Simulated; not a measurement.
# Al³⁺ in [Ne]: an all-electron calculation

Aim: the levels, the sizes of the orbitals and the parts of the energy of the aluminium ion Al3+.

The numbers are computed with a radial shooting solver on a logarithmic mesh, Libxc functionals (non-relativistic Kohn-Sham, AM05, spin-polarised, spherical densities, point nucleus), except any that are marked as measured or tabulated.

### 1 The system

```
element       : aluminium (Z = 13)
charge        : +3
electrons     : 10
configuration : [Ne]
```

Outer shells as boxes (Hund's rule):

Al³⁺
```
[He] core
2s [↑↓]
2p [↑↓][↑↓][↑↓]
```

### 2 Self-consistent calculation

Input:

```text
Z 13
configuration [Ne]
relativity non-relativistic
functional am05,am05
spin polarised
nucleus point
```

Command:

```bash
> python run_ks.py task.json out
```

The same process makes all the runs of this session.

What does the calculation give?

As calculated:

| quantity | value |
| --- | --- |
| total energy | -239.47551 hartree |
| exchange-correlation share of it | 7.04 % |
| −T/E | 0.9978 |
| highest occupied level | 2p, -103.94 eV |
| most extended occupied level | 2s up, <r> = 0.626 bohr |
| radius at density 0.001 e/bohr³ | 1.98 bohr |
| maxima of the radial density | 2 |
| ionisation energy, NIST | 119.99 (exp.) eV |

**Reading.** 2 principal shells are occupied and 2 maxima appear in the radial density. The ratio −T/E is 0.9978; for a non-relativistic Coulomb system it is 1 up to the kinetic part of correlation. The top level binds by 103.94 eV, 87 % of the NIST ionisation energy of 119.99 eV; the potential of a semilocal functional falls off too fast, so its top eigenvalue is too shallow. 

**Sources of the measured values.**

From NIST: ionisation energy of Al³⁺ 119.992 eV.

Run time: the run behind this took 0.08 s on one thread (processor not recorded).
